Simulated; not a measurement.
# C3H4F2O: a spread of methods and bases, part 2 of 2

Gaussian basis; the settings change from run to run. Earlier steps stand in the parts before.

### Step 7. r2SCAN0/STO-3G

Options: atoms shaken by 0.15 Å, relativity set to none.

in.yaml

```yaml
crystal:
  periodic: [false, false, false]
  atoms:
    - {symbol: F, position_ang: [0.055738, -2.095649, 0.988228]}
    - {symbol: C, position_ang: [0.373399, -1.253030, 0.227455]}
    - {symbol: F, position_ang: [1.164190, -1.519778, -0.799281]}
    - {symbol: C, position_ang: [-0.238233, -0.208595, -0.023470]}
    - {symbol: C, position_ang: [-0.397878, 1.377857, -0.288737]}
    - {symbol: O, position_ang: [-0.940373, 0.958762, 1.026167]}
    - {symbol: H, position_ang: [1.119971, -0.512093, 0.868669]}
    - {symbol: H, position_ang: [-1.098258, -0.494011, -0.755727]}
    - {symbol: H, position_ang: [-0.654924, 2.065611, -0.939553]}
    - {symbol: H, position_ang: [0.784758, 1.739201, -0.133645]}
basis:
  gaussian: {orbitals: STO-3G}
hamiltonian: {xc: {name: r2SCAN0}, pseudopotentials: {relativity: none}}
output: {forces: true}
```

Command:

```sh
$ dft run in.yaml --threads 2 --pin off --events-out ev --progress --plain --max-ram 32768MiB --backend cpu
```

Output, cut to the lines that bear on the results:

```text
Functional definition: r2SCAN0
  name "r2SCAN0"
  cite "Bursch, Neugebauer, Ehlert & Grimme, J. Chem. Phys. 156, 134105 (2022) doi:10.1063/5.0086040"
  cite "Furness, Kaplan, Ning, Perdew & Sun, J. Phys. Chem. Lett. 11, 8208 (2020) doi:10.1021/acs.jpclett.0c02405"
  cite "Furness, Kaplan, Ning, Perdew & Sun, J. Phys. Chem. Lett. 11, 9248 (2020) doi:10.1021/acs.jpclett.0c03077"
  parent r2scan
[...]
495 factors; integrals over basis functions are off by at most 3.4e-5 eV
[...]
mean field -10495.53324160 eV, -385.7037325009 hartree, gradient 2.1e-5 eV, S^2 0.000000; 0 other end points of the search recorded, 0 dependent functions left out
[...]
reference -10495.53324508 eV, -385.7037326286 hartree; 24, 24 occupied and 10, 10 virtual orbitals, 495 factors
Total energy: -10495.53324508 eV, -385.7037326286 hartree
Atom 0 at     0.055738    -2.095649     0.988228 Å, force    -5.981602   -13.739724     9.393756 eV/Å
Atom 1 at     0.373399    -1.253030     0.227455 Å, force    18.419417     4.427997     1.686794 eV/Å
Atom 2 at     1.164190    -1.519778    -0.799281 Å, force     2.813680    -3.444259    -4.996051 eV/Å
Atom 3 at    -0.238233    -0.208595    -0.023470 Å, force   -22.497790    19.136908    -7.958049 eV/Å
Atom 4 at    -0.397878     1.377857    -0.288737 Å, force    11.437055    -5.092666     8.842770 eV/Å
Atom 5 at    -0.940373     0.958762     1.026167 Å, force     1.785639    -3.009682    -4.496287 eV/Å
Atom 6 at     1.119971    -0.512093     0.868669 Å, force     1.470886    -1.543756     0.936025 eV/Å
Atom 7 at    -1.098258    -0.494011    -0.755727 Å, force    -0.112976     0.321380     1.689756 eV/Å
Atom 8 at    -0.654924     2.065611    -0.939553 Å, force    -3.960649     3.338886    -5.201614 eV/Å
Atom 9 at     0.784758     1.739201    -0.133645 Å, force    -3.373660    -0.395084     0.102901 eV/Å
Dipole moment:     0.015914     0.055842    -0.185718 e Å
```

It took 2.6 s on 2 threads, shared host.

Largest force 30.589 eV/Å, dipole 0.93 D.

### Step 8. BLYP/def2-mTZVPP

Set apart from the defaults: charge -1, multiplicity 2, finite nuclei, D3(BJ) dispersion.

in.yaml

```yaml
crystal:
  periodic: [false, false, false]
  atoms:
    - {symbol: F, position_ang: [0.075441, -2.158801, 0.771103]}
    - {symbol: C, position_ang: [0.577462, -1.048858, 0.178538]}
    - {symbol: F, position_ang: [1.165273, -1.442521, -0.979635]}
    - {symbol: C, position_ang: [-0.523281, -0.081064, -0.120061]}
    - {symbol: C, position_ang: [-0.237938, 1.346372, -0.165710]}
    - {symbol: O, position_ang: [-0.882465, 0.762314, 0.953590]}
    - {symbol: H, position_ang: [1.339278, -0.620020, 0.837879]}
    - {symbol: H, position_ang: [-1.346379, -0.493216, -0.700422]}
    - {symbol: H, position_ang: [-0.860213, 1.987474, -0.783196]}
    - {symbol: H, position_ang: [0.775921, 1.697216, 0.010914]}
basis:
  gaussian: {orbitals: def2-mTZVPP, nuclear_model: gaussian}
total_charge: -1
magnetization: {spin_polarized: true, initial_magnetization: 1}
hamiltonian: {xc: {name: BLYP}, dispersion: d3bj}
output: {forces: true}
```

The command is unchanged.

Output, cut to the lines that bear on the results:

```text
Functional definition: BLYP
  name "BLYP"
  cite "Becke, Phys. Rev. A 38, 3098 (1988) doi:10.1103/PhysRevA.38.3098"
  cite "Lee, Yang & Parr, Phys. Rev. B 37, 785 (1988) doi:10.1103/PhysRevB.37.785"
[...]
1239 factors; their error is unknown
[...]
mean field -10654.39645606 eV, -391.5418479509 hartree, gradient 1.6e-5 eV, S^2 0.750428; 7 other end points of the search recorded, 0 dependent functions left out
[...]
reference -10654.39677711 eV, -391.5418597493 hartree; 25, 24 occupied and 124, 125 virtual orbitals, 1239 factors
Total energy: -10654.73696895 eV, -391.5543615688 hartree
Atom 0 at     0.075441    -2.158801     0.771103 Å, force    -0.716045    -2.185114     1.051984 eV/Å
Atom 1 at     0.577462    -1.048858     0.178538 Å, force    -1.159876     3.078313     1.092452 eV/Å
Atom 2 at     1.165273    -1.442521    -0.979635 Å, force     1.860119    -1.419822    -2.514032 eV/Å
Atom 3 at    -0.523281    -0.081064    -0.120061 Å, force     0.960210    -1.357348    -2.348489 eV/Å
Atom 4 at    -0.237938     1.346372    -0.165710 Å, force     0.974834     0.904515    -1.822481 eV/Å
Atom 5 at    -0.882465     0.762314     0.953590 Å, force    -2.482527     0.703458     5.336874 eV/Å
Atom 6 at     1.339278    -0.620020     0.837879 Å, force     0.482007    -0.000305     0.032973 eV/Å
Atom 7 at    -1.346379    -0.493216    -0.700422 Å, force    -0.235443    -0.088153    -0.160157 eV/Å
Atom 8 at    -0.860213     1.987474    -0.783196 Å, force     0.027900     0.274698    -0.519662 eV/Å
Atom 9 at     0.775921     1.697216     0.010914 Å, force     0.288822     0.089757    -0.149462 eV/Å
Dipole moment:    -0.016935    -0.297664     0.079580 e Å
```

It took 16 s on 2 threads, shared host.

Largest force 5.928 eV/Å, ⟨S²⟩ 0.750.

### Step 9. wB97M-V/aug-pcseg-2

Options: charge +1, multiplicity 2, atoms shaken by 0.03 Å, high accuracy.

in.yaml

```yaml
crystal:
  periodic: [false, false, false]
  atoms:
    - {symbol: F, position_ang: [0.085815, -2.190961, 0.806958]}
    - {symbol: C, position_ang: [0.618613, -1.046103, 0.164996]}
    - {symbol: F, position_ang: [1.145351, -1.478778, -0.957513]}
    - {symbol: C, position_ang: [-0.484352, -0.091986, -0.098756]}
    - {symbol: C, position_ang: [-0.264902, 1.327007, -0.186060]}
    - {symbol: O, position_ang: [-0.909934, 0.742103, 0.953737]}
    - {symbol: H, position_ang: [1.256874, -0.623725, 0.814175]}
    - {symbol: H, position_ang: [-1.399477, -0.511413, -0.710791]}
    - {symbol: H, position_ang: [-0.890247, 1.987181, -0.759432]}
    - {symbol: H, position_ang: [0.804729, 1.658348, 0.029223]}
basis:
  gaussian: {orbitals: aug-pcseg-2}
total_charge: 1
magnetization: {spin_polarized: true, initial_magnetization: 1}
hamiltonian: {xc: {name: wB97M-V}}
accuracy: high
```

Command:

```sh
$ dft run in.yaml --threads 2 --pin off --events-out ev --progress --plain --max-ram 32768MiB --backend cuda --devices 0, --max-vram 18GiB
```

Output, cut to the lines that bear on the results:

```text
Functional definition: wB97M-V
  name "wB97M-V"
  cite "Mardirossian & Head-Gordon, J. Chem. Phys. 144, 214110 (2016) doi:10.1063/1.4952647"
  cite "Becke, J. Chem. Phys. 107, 8554 (1997) doi:10.1063/1.475007"
  cite "Vydrov & Van Voorhis, J. Chem. Phys. 133, 244103 (2010) doi:10.1063/1.3521275"
  # Of w^i u^j: cxij and so on, Table III.
[...]
  gx(w, u) = 1 - cx + cx01*u + cx10*w
  gss(w, u) = css00 + css04*u^4 + css10*w + css20*w^2 + css43*w^4*u^3
  gos(w, u) = cos00 + cos10*w + (cos20 + cos21*u)*w^2 + (cos60 + cos61*u)*w^6
[...]
      + integral(e_c_pw_mod_opposite_spin*gos(b97_w_opposite, b97_u_opposite)) + vv10(b, c)
5607 factors; integrals over basis functions are off by at most 3.6e-9 eV
780 factors; integrals over basis functions are off by at most 2.4e-9 eV
[...]
mean field -10645.14466373 eV, -391.2018508539 hartree, gradient 6.4e-8 eV, S^2 0.754582; 2 other end points of the search recorded, 0 dependent functions left out
reference -10645.14467216 eV, -391.2018511636 hartree; 24, 23 occupied and 344, 345 virtual orbitals, 5607 factors
Total energy: -10645.14467216 eV, -391.2018511636 hartree
```

It took 53 s on 1 × H100 (card shared with other runs) with 2 threads, shared host; peak host memory 2 GiB.

⟨S²⟩ 0.755.

### Step 10. r2SCAN0/def2-TZVPP

This run has charge +1, multiplicity 2, atoms shaken by 0.15 Å, D4 dispersion.

in.yaml

```yaml
crystal:
  periodic: [false, false, false]
  atoms:
    - {symbol: F, position_ang: [-0.083710, -2.232104, 0.618744]}
    - {symbol: C, position_ang: [0.561579, -0.959979, 0.096815]}
    - {symbol: F, position_ang: [1.174391, -1.301902, -0.827447]}
    - {symbol: C, position_ang: [-0.759179, 0.068524, -0.027662]}
    - {symbol: C, position_ang: [-0.433666, 1.353844, -0.099743]}
    - {symbol: O, position_ang: [-0.947706, 0.979113, 0.760759]}
    - {symbol: H, position_ang: [1.667070, -0.643638, 0.650823]}
    - {symbol: H, position_ang: [-1.510206, -0.400161, -0.513670]}
    - {symbol: H, position_ang: [-0.732854, 1.984572, -0.856456]}
    - {symbol: H, position_ang: [0.883212, 1.772567, 0.009006]}
basis:
  gaussian: {orbitals: def2-TZVPP}
total_charge: 1
magnetization: {spin_polarized: true, initial_magnetization: 1}
hamiltonian: {xc: {name: r2SCAN0}, dispersion: d4}
output: {forces: true}
```

Command:

```sh
$ dft run in.yaml --threads 2 --pin off --events-out ev --progress --plain --max-ram 32768MiB --backend cpu
```

Output, cut to the lines that bear on the results:

```text
Functional definition: r2SCAN0
  name "r2SCAN0"
  cite "Bursch, Neugebauer, Ehlert & Grimme, J. Chem. Phys. 156, 134105 (2022) doi:10.1063/5.0086040"
  cite "Furness, Kaplan, Ning, Perdew & Sun, J. Phys. Chem. Lett. 11, 8208 (2020) doi:10.1021/acs.jpclett.0c02405"
  cite "Furness, Kaplan, Ning, Perdew & Sun, J. Phys. Chem. Lett. 11, 9248 (2020) doi:10.1021/acs.jpclett.0c03077"
  parent r2scan
[...]
1239 factors; their error is unknown
[...]
mean field -10634.84836406 eV, -390.8234688201 hartree, gradient 4.5e-5 eV, S^2 0.760483; 2 other end points of the search recorded, 0 dependent functions left out
[...]
reference -10634.84837234 eV, -390.8234691244 hartree; 24, 23 occupied and 218, 219 virtual orbitals, 1239 factors
Total energy: -10634.89060729 eV, -390.8250212303 hartree
Atom 0 at    -0.083710    -2.232104     0.618744 Å, force     1.629307     3.763709    -0.752385 eV/Å
Atom 1 at     0.561579    -0.959979     0.096815 Å, force    -3.599314    -0.452450    10.379211 eV/Å
Atom 2 at     1.174391    -1.301902    -0.827447 Å, force     3.161380    -2.884387   -10.605120 eV/Å
Atom 3 at    -0.759179     0.068524    -0.027662 Å, force     5.871452   -11.890004    -4.911126 eV/Å
Atom 4 at    -0.433666     1.353844    -0.099743 Å, force    17.572179    13.190653   -21.710703 eV/Å
Atom 5 at    -0.947706     0.979113     0.760759 Å, force   -15.167674    -2.405490    28.209514 eV/Å
Atom 6 at     1.667070    -0.643638     0.650823 Å, force    -3.483773     0.670028     1.475725 eV/Å
Atom 7 at    -1.510206    -0.400161    -0.513670 Å, force    -2.582220    -1.522777    -1.018797 eV/Å
Atom 8 at    -0.732854     1.984572    -0.856456 Å, force    -1.088066     2.684387    -1.024986 eV/Å
Atom 9 at     0.883212     1.772567     0.009006 Å, force    -2.313271    -1.153669    -0.041332 eV/Å
Dipole moment:     0.024095     1.202809    -0.273914 e Å
```

It took 34 s on 2 threads, shared host; peak memory 0.81 GiB.

Largest force 32.119 eV/Å, ⟨S²⟩ 0.760.

### Step 11. All runs side by side

```tsv
level	charge	multiplicity	geometry	functions	energy (eV)	time
HF/cc-pVDZ	0	1	relaxed, point charge	104	-10602.793	8 s
wPBEh/ANO-RCC-VTZP	0	1	relaxed	236	-10657.969	10 s
SVWN5/def2-SVPD	0	1	scaled	161	-10567.678	2 s
PBE0-DH/cc-pVTZ-DK	0	3	shaken	236	-10641.243	3.3 min
wB97X-V/def2-SVPD	1	2	shaken	161	-10633.469	62 s
r2SCAN0/STO-3G	0	1	shaken	34	-10495.533	2.6 s
BLYP/def2-mTZVPP	-1	2	relaxed	149	-10654.737	16 s
wB97M-V/aug-pcseg-2	1	2	shaken	368	-10645.145	53 s
r2SCAN0/def2-TZVPP	1	2	shaken	242	-10634.891	34 s
```

### Step 12. Results

What follows sums up all 2 parts.

| quantity | value |
| --- | --- |
| runs | 9 |
| quickest | SVWN5/def2-SVPD, 2 s |
| slowest | PBE0-DH/cc-pVTZ-DK, 3.3 min |

**Reading.** The runs differ in state or geometry as well as level, so their energies can't be set against each other. Run time spans a factor of 97, from SVWN5/def2-SVPD to PBE0-DH/cc-pVTZ-DK. The jobs differ in tasks and options as well as level.

Hardware for the timed runs behind this: 2 threads (processor not recorded), plus one NVIDIA H100 GPU for one of the runs. Some GPUs were shared, and the program was a development build.
